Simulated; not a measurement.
Problem. CdF2 (fluorite, Fm-3m) is relaxed with DFT-PBE with PAW potentials. What lattice parameters of the conventional cell result?

Solution. a = 5.481 Å.

Problem. Is it a metal or does it have a gap at this level?

Solution. A gap of 2.92 eV, indirect.

Measured, for comparison: gap (eV) 7.80 [indirect W–Γ; temperature not stated; as given in Giancarlo Cappellini, Jürgen Furthmüller, Emiliano Cadelano et al., Physical Review B (2013), arXiv:1302.2571] against 2.92 (no spin–orbit coupling). The calculation is for a static lattice.

Symmetry was held in the PBE relaxation. Spin–orbit coupling is left out wherever it is not named.

Potentials: the later of the program's two PAW sets.
